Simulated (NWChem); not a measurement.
# HF (hydrogen fluoride) at HF/3-21G

We compute energy and gradient of HF (hydrogen fluoride). The job is set up through an ASE script.

The results are computed with NWChem 7.3.0.

1 further run of the same task is left out (set aside as unsound or not needed).

**Measured values to compare with.**

NIST CCCBDB quotes, for the gas: dipole moment 1.82 D.

The runs below are set against these values where they give the same quantity.

### 1 The system as given

The species is HF (2 atoms), meant as a singlet with charge 0. As SMILES, `F`. Geometry: relaxed at PBE0-D4/def2-TZVP.

Bond lengths: F1–H2 0.920 Å.

### 2 Energy and forces at HF/3-21G

input.xyz

```xyz
2
FH gradient
F     -0.390000     0.144600    -0.196400
H      0.390000    -0.144600     0.196400
```

run.py

```python
from ase.io import read
from ase.calculators.nwchem import NWChem

system = read('input.xyz')

calc = NWChem(
    label='input',
    theory='scf',
    memory='2200 mb',
    basis='3-21G',
    basispar='spherical bse',
    scf={'nopen': '0', 'rhf': None, 'thresh': '1e-08', 'maxiter': '80'},
)
system.calc = calc

forces = system.get_forces()
print("Total energy (eV):", round(system.get_potential_energy(), 6))
print("forces (eV/A):")
for s, f in zip(system.symbols, forces):
    print(f"{s:2s} {f[0]:10.5f} {f[1]:10.5f} {f[2]:10.5f}")
print("dipole (e A):", system.get_dipole_moment().round(4))
```

The run is started by

```sh
$ export ASE_NWCHEM_COMMAND="nwchem PREFIX.nwi > PREFIX.nwo"
$ python run.py
```

The program printed:

```text
Total energy (eV): -2706.441177
forces (eV/A):
F    -0.91341    0.33867   -0.45997
H     0.91341   -0.33867    0.45997
dipole (e A): [ 0.3809 -0.1412  0.1918]
```

The calculator wrote input.nwi:

```
title "input"

permanent_dir input

scratch_dir input

start input

geometry units angstrom nocenter noautosym noautoz
  F  -3.9000000000000001e-01 1.4460000000000001e-01 -1.9639999999999999e-01
  H  3.9000000000000001e-01 -1.4460000000000001e-01 1.9639999999999999e-01
end

memory 2200 mb

basis spherical bse noprint
   * library 3-21G
end

scf
  nopen 0
  rhf
  thresh 1e-08
  maxiter 80
end

task scf gradient
```

input.nwo, cut to the lines that bear on the results:

```text
[...]
  functions       =    11
[...]
  wavefunction    = RHF
[...]
         Total SCF energy =    -99.459879575926
      One-electron energy =   -150.134411780473
      Two-electron energy =     45.497579518515
 Nuclear repulsion energy =      5.176952686031
        Time for solution =      0.0s
[...]
                         RHF ENERGY GRADIENTS
    atom               coordinates                        gradient
                 x          y          z           x          y          z
   1 F      -0.736993   0.273254  -0.371142    0.017763  -0.006586   0.008945
   2 H       0.736993  -0.273254   0.371142   -0.017763   0.006586  -0.008945
[...]
```

Run time: 1.1 s. Hardware: 1 thread of Intel Xeon Platinum 8375C at 2.90GHz (Ice Lake), shared host; peak memory 0.1 GiB.

### 3 What came out

Level: HF/3-21G.

| quantity | value |
| --- | --- |
| total energy | -99.45988 Eh |
| dipole moment | 2.16 D |
| HOMO energy | -16.29 eV |
| LUMO energy | 7.31 eV |
| HOMO–LUMO gap | 23.60 eV |
| largest force on an atom | 1.077 eV/Å |

**Reading.** The largest force is 1.08 eV/Å: the shape isn't a stationary point for this species at this level. The measured dipole moment is 1.82 D (NIST CCCBDB); the computed value is 0.34 D (19 %) too high.
